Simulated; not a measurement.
# BSiH (triplet): correlated methods under varied settings, part 2 of 2

Gaussian basis; the settings change from run to run. Earlier steps stand in the parts before.

## Step 6: CCSDT(Q)/B on UHF/STO-3G

The input, in.yaml:

```yaml
crystal:
  periodic: [false, false, false]
  atoms:
    - {symbol: Si, position_ang: [0.000000, 0.000000, 0.174230]}
    - {symbol: B, position_ang: [0.000000, 0.000000, -1.864326]}
    - {symbol: H, position_ang: [0.000000, 0.000000, 1.690095]}
basis:
  gaussian: {orbitals: STO-3G}
magnetization: {spin_polarized: true, initial_magnetization: 2}
correlation: {method: ccsdt_q_b, electrons: valence}
```

Command:

```bash
dft run in.yaml --threads 1 --pin off --events-out ev --progress --plain --max-ram 2393MiB
```

What it wrote:

```text
Functional definition: HF
  name "HF"
  cite "Fock, Z. Phys. 61, 126 (1930) doi:10.1007/BF01340294"
  parent pbe
  exchange = exact_x
  correlation = 0
236 factors; integrals over basis functions are off by at most 3.5e-8 eV
mean field evaluation 1: about -8441.6762 eV, gradient 4.5e0 eV
mean field evaluation 2: about -8441.6862 eV, gradient 4.4e0 eV
mean field evaluation 4: about -8442.2354 eV, gradient 1.6e0 eV
mean field evaluation 8: about -8442.3887 eV, gradient 3.8e-3 eV
mean field evaluation 16: about -8442.4291 eV, gradient 7.3e-1 eV
mean field evaluation 32: about -8442.3868 eV, gradient 1.6e-2 eV
mean field evaluation 64: about -8441.5677 eV, gradient 5.5e-5 eV
mean field evaluation 96: about -8441.5677 eV, gradient 1.3e-2 eV
mean field evaluation 128: about -8441.0502 eV, gradient 1.7e-2 eV
mean field evaluation 160: about -8441.0482 eV, gradient 2.8e-2 eV
mean field evaluation 192: about -8439.5500 eV, gradient 9.7e-1 eV
mean field evaluation 224: about -8439.5523 eV, gradient 1.3e0 eV
mean field evaluation 256: about -8439.9808 eV, gradient 4.9e-3 eV
mean field evaluation 288: about -8439.7930 eV, gradient 3.2e-2 eV
mean field evaluation 320: about -8439.9790 eV, gradient 1.2e-1 eV
mean field evaluation 352: about -8441.0482 eV, gradient 2.2e-4 eV
mean field evaluation 384: about -8436.5849 eV, gradient 1.1e1 eV
mean field -8442.47029292 eV, -310.2550607529 hartree, gradient 2.0e-6 eV, S^2 2.357215; 12 other end points of the search recorded, 0 dependent functions left out
determinant -8442.47029292 eV, -310.2550607529 hartree, with singles and doubles -8445.06185017 eV, -310.3502987253 hartree
determinant -8441.56772076 eV, -310.2218918377 hartree, with singles and doubles -8444.02028026 eV, -310.3120217370 hartree
determinant -8441.04815820 eV, -310.2027982660 hartree, with singles and doubles -8443.91820192 eV, -310.3082704272 hartree
determinant -8440.12830788 eV, -310.1689943900 hartree, with singles and doubles -8442.07857056 eV, -310.2406652219 hartree
determinant -8439.98087582 eV, -310.1635763618 hartree, with singles and doubles -8442.09911792 eV, -310.2414203234 hartree
determinant -8439.78739142 eV, -310.1564659415 hartree, with singles and doubles -8444.14885436 eV, -310.3167467482 hartree
determinant -8439.74637202 eV, -310.1549585061 hartree, with singles and doubles -8441.86168160 eV, -310.2326946994 hartree
determinant -8439.17608884 eV, -310.1340009857 hartree, with singles and doubles -8442.11893715 eV, -310.2421486667 hartree
determinant -8442.38792736 eV, -310.2520338743 hartree, with singles and doubles -8445.11447576 eV, -310.3522326799 hartree
6 core orbitals not correlated: weight in the atoms' cores, before any rotation towards them, 0.999 or more for the frozen orbitals, at most 0.000 for the correlated occupied ones
reference -8442.47029292 eV, -310.2550607529 hartree; 5, 3 occupied and 4, 6 virtual orbitals, 236 factors
second order -1.36855831 eV of doubles, -0.00000000 eV of singles
cycle   1  -1.81772367 eV  change   -4.5e-1 eV  update   1.1e-1
cycle   2  -2.24839211 eV  change   -4.3e-1 eV  update   6.8e-2
cycle   3  -2.54964658 eV  change   -3.0e-1 eV  update   5.1e-2
cycle   4  -2.66280819 eV  change   -1.1e-1 eV  update   3.2e-2
cycle   5  -2.75191325 eV  change   -8.9e-2 eV  update   1.9e-2
cycle   6  -2.77314339 eV  change   -2.1e-2 eV  update   1.3e-2
cycle   7  -2.75647693 eV  change    1.7e-2 eV  update   9.9e-3
cycle   8  -2.78500203 eV  change   -2.9e-2 eV  update   7.7e-3
cycle   9  -2.81355487 eV  change   -2.9e-2 eV  update   5.0e-3
cycle  10  -2.79448959 eV  change    1.9e-2 eV  update   3.6e-3
cycle  11  -2.80129513 eV  change   -6.8e-3 eV  update   2.7e-3
cycle  12  -2.80580938 eV  change   -4.5e-3 eV  update   2.1e-3
cycle  13  -2.80754781 eV  change   -1.7e-3 eV  update   1.6e-3
cycle  14  -2.80944797 eV  change   -1.9e-3 eV  update   1.2e-3
cycle  15  -2.80832614 eV  change    1.1e-3 eV  update   8.4e-4
cycle  16  -2.80885866 eV  change   -5.3e-4 eV  update   6.1e-4
cycle  17  -2.80908286 eV  change   -2.2e-4 eV  update   4.2e-4
cycle  18  -2.80844477 eV  change    6.4e-4 eV  update   3.1e-4
cycle  19  -2.80852594 eV  change   -8.1e-5 eV  update   1.8e-4
cycle  20  -2.80855159 eV  change   -2.6e-5 eV  update   1.2e-4
cycle  21  -2.80864782 eV  change   -9.6e-5 eV  update   7.9e-5
cycle  22  -2.80870374 eV  change   -5.6e-5 eV  update   5.2e-5
cycle  23  -2.80867686 eV  change    2.7e-5 eV  update   2.5e-5
cycle  24  -2.80867582 eV  change    1.0e-6 eV  update   1.2e-5
cycle  25  -2.80868144 eV  change   -5.6e-6 eV  update   7.1e-6
cycle  26  -2.80868661 eV  change   -5.2e-6 eV  update   5.2e-6
cycle  27  -2.80869312 eV  change   -6.5e-6 eV  update   3.8e-6
cycle  28  -2.80869277 eV  change    3.4e-7 eV  update   2.7e-6
cycle  29  -2.80868879 eV  change    4.0e-6 eV  update   1.9e-6
cycle  30  -2.80868675 eV  change    2.0e-6 eV  update   1.2e-6
cycle  31  -2.80868594 eV  change    8.1e-7 eV  update   8.5e-7
perturbative correction -0.01015254 eV, -0.0003730990 hartree
Total energy: -8445.28913140 eV, -310.3586511564 hartree
```

It took 1.7 s on 1 thread of Arm Neoverse V2, shared host.

From the report: ⟨S²⟩ of the determinant 2.357 (pure triplet: 2.00); correlation -2.8188 eV; T1 0.112; largest double amplitude 0.11.

## Step 7: CASCI(2,4)/6-31G

The input, in.yaml:

```yaml
crystal:
  periodic: [false, false, false]
  atoms:
    - {symbol: Si, position_ang: [0.000000, 0.000000, 0.174230]}
    - {symbol: B, position_ang: [0.000000, 0.000000, -1.864326]}
    - {symbol: H, position_ang: [0.000000, 0.000000, 1.690095]}
basis:
  gaussian: {orbitals: 6-31G}
magnetization: {spin_polarized: false, initial_magnetization: 2}
correlation: {active_space: {window: {electrons: 2, orbitals: 4}, fixed_orbitals: true, states: [{multiplicity: 3, weights: [0.5, 1]}], root: 0}}
output: {forces: true}
```

The command is unchanged.

What it wrote:

```text
Functional definition: HF
  name "HF"
  cite "Fock, Z. Phys. 61, 126 (1930) doi:10.1007/BF01340294"
  parent pbe
  exchange = exact_x
  correlation = 0
499 factors; integrals over basis functions are off by at most 1.1e-7 eV
mean field evaluation 1: about -8542.2212 eV, gradient 6.7e0 eV
mean field evaluation 2: about -8542.2231 eV, gradient 6.7e0 eV
mean field evaluation 4: about -8542.7056 eV, gradient 2.0e0 eV
mean field evaluation 8: about -8542.7660 eV, gradient 5.7e-2 eV
mean field evaluation 16: about -8541.7355 eV, gradient 8.4e-1 eV
mean field evaluation 32: about -8541.7644 eV, gradient 1.7e-1 eV
mean field evaluation 64: about -8541.6688 eV, gradient 1.4e0 eV
mean field -8542.76603122 eV, -313.9408611525 hartree, gradient 2.6e-6 eV, S^2 2.000000; 7 other end points of the search recorded, 0 dependent functions left out
reference -8542.76603122 eV, -313.9408611525 hartree; 11, 9 occupied and 13, 15 virtual orbitals, 499 factors
state -8542.76603122 eV, -313.9408611525 hartree
state -8539.01811451 eV, -313.8031277540 hartree
the calculation of the forces begins
WARN: the results are in doubt because the space or a class takes a part of the degenerate orbitals at 2.7021 eV
Total energy: -8542.76603122 eV, -313.9408611525 hartree
Atom 0 at     0.000000     0.000000     0.174230 Å, force     0.000000    -0.000000     0.975532 eV/Å
Atom 1 at     0.000000     0.000000    -1.864326 Å, force    -0.000000     0.000000    -0.541767 eV/Å
Atom 2 at     0.000000     0.000000     1.690095 Å, force    -0.000000     0.000000    -0.433765 eV/Å
Dipole moment:    -0.000000     0.000000     0.280228 e Å
In doubt: the space or a class takes a part of the degenerate orbitals at 2.7021 eV
```

Run time: 0.42 s. Hardware: 1 thread of Arm Neoverse V2, shared host.

From the report: 4 determinants; active occupations (of the averaged states) 1.00, 0.67, 0.33, 0.00. With so small a space the active step adds no correlation: the energy is the mean field's. The program marks this result as in doubt; its last lines say why.

## Step 8: CCSD on ROHF/6-31G

in.yaml, as its differences from that of step 7:

```diff
@@ -9,3 +9,3 @@
 magnetization: {spin_polarized: false, initial_magnetization: 2}
-correlation: {active_space: {window: {electrons: 2, orbitals: 4}, fixed_orbitals: true, states: [{multiplicity: 3, weights: [0.5, 1]}], root: 0}}
+correlation: {method: ccsd, electrons: all}
 output: {forces: true}
```

Same command.

What it wrote:

```text
Functional definition: HF
  name "HF"
  cite "Fock, Z. Phys. 61, 126 (1930) doi:10.1007/BF01340294"
  parent pbe
  exchange = exact_x
  correlation = 0
298 factors; integrals over basis functions are off by at most 1.9e-4 eV
mean field evaluation 1: about -8542.1882 eV, gradient 6.7e0 eV
mean field evaluation 2: about -8542.2191 eV, gradient 6.8e0 eV
mean field evaluation 4: about -8542.7039 eV, gradient 2.0e0 eV
mean field evaluation 8: about -8542.7629 eV, gradient 4.4e-1 eV
mean field evaluation 16: about -8542.5621 eV, gradient 2.6e0 eV
mean field evaluation 32: about -8541.7634 eV, gradient 1.8e-1 eV
mean field evaluation 64: about -8541.3368 eV, gradient 6.4e0 eV
mean field evaluation 96: about -8538.2890 eV, gradient 6.8e0 eV
mean field evaluation 128: about -8535.1351 eV, gradient 2.7e-1 eV
mean field evaluation 160: about -8538.2349 eV, gradient 2.7e-2 eV
mean field evaluation 192: about -8538.6429 eV, gradient 1.4e-3 eV
mean field evaluation 224: about -8541.7363 eV, gradient 3.3e-1 eV
mean field evaluation 256: about -8541.7657 eV, gradient 1.5e-3 eV
mean field -8542.76597979 eV, -313.9408592627 hartree, gradient 4.9e-6 eV, S^2 2.000000; 9 other end points of the search recorded, 0 dependent functions left out
mean field evaluation 288: about -8542.8426 eV, gradient 1.5e0 eV
mean field evaluation 320: about -8539.9434 eV, gradient 9.2e0 eV
mean field evaluation 352: about -8541.9216 eV, gradient 3.7e-1 eV
determinant -8542.76597979 eV, -313.9408592627 hartree, with singles and doubles -8546.01099727 eV, -314.0601114554 hartree
determinant -8541.76574196 eV, -313.9041012004 hartree, with singles and doubles -8545.32956675 eV, -314.0350693455 hartree
determinant -8539.77482529 eV, -313.8309363622 hartree, with singles and doubles -8542.60655913 eV, -313.9350006615 hartree
determinant -8539.62775491 eV, -313.8255316253 hartree, with singles and doubles -8541.94131461 eV, -313.9105533760 hartree
reference -8542.76597979 eV, -313.9408592627 hartree; 11, 9 occupied and 13, 15 virtual orbitals, 298 factors
second order -2.22120165 eV of doubles, -0.07368528 eV of singles
cycle   1  -3.24402720 eV  change    9.9e-4 eV  update   1.1e-3
cycle   2  -3.24326870 eV  change    7.6e-4 eV  update   7.3e-4
cycle   3  -3.24287589 eV  change    3.9e-4 eV  update   3.7e-4
cycle   4  -3.24303352 eV  change   -1.6e-4 eV  update   1.4e-4
cycle   5  -3.24320356 eV  change   -1.7e-4 eV  update   3.6e-5
cycle   6  -3.24325973 eV  change   -5.6e-5 eV  update   1.4e-5
cycle   7  -3.24326168 eV  change   -1.9e-6 eV  update   6.4e-6
cycle   8  -3.24325746 eV  change    4.2e-6 eV  update   3.3e-6
cycle   9  -3.24325628 eV  change    1.2e-6 eV  update   1.5e-6
cycle  10  -3.24325663 eV  change   -3.5e-7 eV  update   7.3e-7
the calculation of the forces begins
Total energy: -8546.00923642 eV, -314.0600467454 hartree
Atom 0 at     0.000000     0.000000     0.174230 Å, force     0.000000     0.000000     0.468036 eV/Å
Atom 1 at     0.000000     0.000000    -1.864326 Å, force    -0.000000     0.000000    -0.852088 eV/Å
Atom 2 at     0.000000     0.000000     1.690095 Å, force     0.000000    -0.000000     0.384052 eV/Å
Dipole moment:     0.000000    -0.000000     0.210028 e Å
```

Run time: 1.7 s. Hardware: 1 thread of Arm Neoverse V2, shared host.

From the report: correlation -3.2433 eV; T1 0.025; largest double amplitude 0.09.

## Step 9: CCSDT(Q)/B/def2-SVP

in.yaml, as its differences from that of step 8:

```diff
@@ -7,5 +7,5 @@
 basis:
-  gaussian: {orbitals: 6-31G}
+  gaussian: {orbitals: def2-SVP}
 magnetization: {spin_polarized: false, initial_magnetization: 2}
-correlation: {method: ccsd, electrons: all}
-output: {forces: true}
+hamiltonian: {xc: {name: PBE}}
+correlation: {method: ccsdt_q_b, electrons: outside_noble_gas}
```

Launched as before.

What it wrote:

```text
Functional definition: PBE
  name "PBE"
  cite "Perdew, Burke & Ernzerhof, Phys. Rev. Lett. 77, 3865 (1996) doi:10.1103/PhysRevLett.77.3865"
  parent pbe
  parameter kappa = 0.804
  parameter beta = 0.06672455060314922
  exchange = pbe_x(kappa = kappa, mu = beta*pi^2/3)
  correlation = pbe_c(beta = beta)
583 factors; integrals over basis functions are off by at most 2.4e-7 eV
mean field evaluation 1: about -8553.2966 eV, gradient 1.9e1 eV
mean field evaluation 2: about -8553.2957 eV, gradient 1.9e1 eV
mean field evaluation 4: about -8554.7223 eV, gradient 1.1e1 eV
mean field evaluation 8: about -8555.6000 eV, gradient 1.4e-1 eV
mean field evaluation 16: about -8555.6001 eV, gradient 4.4e-6 eV
mean field evaluation 32: about -8555.5993 eV, gradient 9.4e-2 eV
mean field evaluation 64: about -8551.3015 eV, gradient 1.3e1 eV
mean field -8555.60011899 eV, -314.4125051788 hartree, gradient 3.9e-6 eV, S^2 2.000000; 8 other end points of the search recorded, 0 dependent functions left out
mean field evaluation 96: about -8540.8920 eV, gradient 1.4e0 eV
mean field evaluation 128: about -8541.0558 eV, gradient 8.2e-1 eV
mean field evaluation 160: about -8540.1304 eV, gradient 1.1e0 eV
6 core orbitals not correlated: weight in the atoms' cores, before any rotation towards them, 1.000 or more for the frozen orbitals, at most 0.000 for the correlated occupied ones
reference -8540.17464303 eV, -313.8456293929 hartree; 5, 3 occupied and 26, 28 virtual orbitals, 583 factors
second order -4.18276278 eV of doubles, -0.36636158 eV of singles
cycle   1  -4.85104564 eV  change   -3.0e-1 eV  update   1.1e-1
cycle   2  -5.20357936 eV  change   -3.5e-1 eV  update   6.3e-2
cycle   3  -5.53517139 eV  change   -3.3e-1 eV  update   3.0e-2
cycle   4  -5.51584096 eV  change    1.9e-2 eV  update   8.5e-3
cycle   5  -5.52017175 eV  change   -4.3e-3 eV  update   4.7e-3
cycle   6  -5.52303557 eV  change   -2.9e-3 eV  update   2.2e-3
cycle   7  -5.52210860 eV  change    9.3e-4 eV  update   1.4e-3
cycle   8  -5.52165634 eV  change    4.5e-4 eV  update   8.4e-4
cycle   9  -5.52247404 eV  change   -8.2e-4 eV  update   5.1e-4
cycle  10  -5.52229161 eV  change    1.8e-4 eV  update   2.9e-4
cycle  11  -5.52230562 eV  change   -1.4e-5 eV  update   1.7e-4
cycle  12  -5.52241772 eV  change   -1.1e-4 eV  update   8.3e-5
cycle  13  -5.52249355 eV  change   -7.6e-5 eV  update   4.5e-5
cycle  14  -5.52253722 eV  change   -4.4e-5 eV  update   2.0e-5
cycle  15  -5.52253625 eV  change    9.7e-7 eV  update   9.5e-6
cycle  16  -5.52252409 eV  change    1.2e-5 eV  update   5.0e-6
cycle  17  -5.52252371 eV  change    3.8e-7 eV  update   2.4e-6
cycle  18  -5.52252215 eV  change    1.6e-6 eV  update   1.4e-6
cycle  19  -5.52252207 eV  change    8.1e-8 eV  update   6.7e-7
perturbative correction -0.02327231 eV, -0.0008552415 hartree
Total energy: -8545.72043740 eV, -314.0494335771 hartree
```

Run time: 7.5 s. Hardware: 1 thread of Arm Neoverse V2, shared host.

From the report: correlation -5.5458 eV; T1 0.034; largest double amplitude 0.10. The orbitals are Kohn-Sham ones, so correlation energy and T1 don't compare with those on Hartree-Fock orbitals.

## Step 10: CISD/6-31G

The input, in.yaml:

```yaml
crystal:
  periodic: [false, false, false]
  atoms:
    - {symbol: Si, position_ang: [0.000000, 0.000000, 0.174230]}
    - {symbol: B, position_ang: [0.000000, 0.000000, -1.864326]}
    - {symbol: H, position_ang: [0.000000, 0.000000, 1.690095]}
basis:
  gaussian: {orbitals: 6-31G}
magnetization: {spin_polarized: false, initial_magnetization: 2}
correlation: {active_space: {ras: {orbitals: [3, 2, 13], electrons: 8, max_holes: 2, max_particles: 2}, fixed_orbitals: true}}
scf: {lower_state_search: off}
output: {forces: true}
```

Launched as before.

What it wrote:

```text
Functional definition: HF
  name "HF"
  cite "Fock, Z. Phys. 61, 126 (1930) doi:10.1007/BF01340294"
  parent pbe
  exchange = exact_x
  correlation = 0
these checks for a lower state are left out or cut short: starts, cluster_reference, orbital_swaps, neighbouring_geometries, increment
298 factors; integrals over basis functions are off by at most 1.9e-4 eV
mean field evaluation 1: about -8542.1882 eV, gradient 6.7e0 eV
mean field evaluation 2: about -8542.2191 eV, gradient 6.8e0 eV
mean field evaluation 4: about -8542.7039 eV, gradient 2.0e0 eV
mean field evaluation 8: about -8542.7629 eV, gradient 4.4e-1 eV
mean field -8542.76597979 eV, -313.9408592627 hartree, gradient 4.9e-6 eV, S^2 2.000000; 0 other end points of the search recorded, 0 dependent functions left out
reference -8542.76597979 eV, -313.9408592627 hartree; 11, 9 occupied and 13, 15 virtual orbitals, 298 factors
state -8545.71093770 eV, -314.0490844695 hartree
the calculation of the forces begins
mean field evaluation 16: about -8542.7146 eV, gradient 3.4e-1 eV
Total energy: -8545.71093770 eV, -314.0490844695 hartree
Atom 0 at     0.000000     0.000000     0.174230 Å, force    -0.000000     0.000000     0.539400 eV/Å
Atom 1 at     0.000000     0.000000    -1.864326 Å, force     0.000000    -0.000000    -0.819808 eV/Å
Atom 2 at     0.000000     0.000000     1.690095 Å, force     0.000000    -0.000000     0.280408 eV/Å
Dipole moment:    -0.000000     0.000000     0.220366 e Å
Checks for a lower state left out: starts, cluster_reference, orbital_swaps, neighbouring_geometries, increment
```

It took 0.63 s on 1 thread of Arm Neoverse V2, shared host.

From the report: 3,908 determinants.

## Step 11: The runs in one table

Where basis and cores are those of an earlier FCI/6-31G run (-8546.0587 eV), and the state is the same kind, the miss against it is given. † marks a result that the program doubts.

```
                                         level         correlated  functions  energy (eV)  from FCI (meV)    time
 BCCD/6-31G (on PBE0 orbitals, relativity set)                all         24   -8561.0078                   1.8 s
                           BCCD on UHF/6-31G †  outside noble gas         24   -8545.8760           182.7   1.6 s
                       NEVPT4(SD)(6,4)/6-31G †  outside noble gas         24   -8545.6595           399.1  0.33 s
                         MRCISD+Q(4,3)/6-31G †                all         24   -8546.2043                  0.84 s
                      CCSDT(Q)/B on UHF/STO-3G            valence         15   -8445.2891                   1.7 s
CASCI(2,4)/6-31G (lowest root of an average) †                            24   -8542.7660                  0.42 s
                            CCSD on ROHF/6-31G                all         24   -8546.0092                   1.7 s
         CCSDT(Q)/B/def2-SVP (on PBE orbitals)  outside noble gas         37   -8545.7204                   7.5 s
                                    CISD/6-31G  outside noble gas         24   -8545.7109           347.7  0.63 s
```

## Step 12: What came out

The summary covers parts 1 to 2.

```
quantity                                         value
    runs                                             9
quickest               NEVPT4(SD)(6,4)/6-31G †, 0.33 s
 slowest  CCSDT(Q)/B/def2-SVP (on PBE orbitals), 7.5 s
```

Total energies in different bases, with other cores or another treatment of relativity can't be set against each other. CCSDT(Q)/B/def2-SVP (on PBE orbitals) took 23 times as long as NEVPT4(SD)(6,4)/6-31G †; the jobs differ in more than the method. Among the correlated runs with a miss given, it spans +183 to +399 meV.
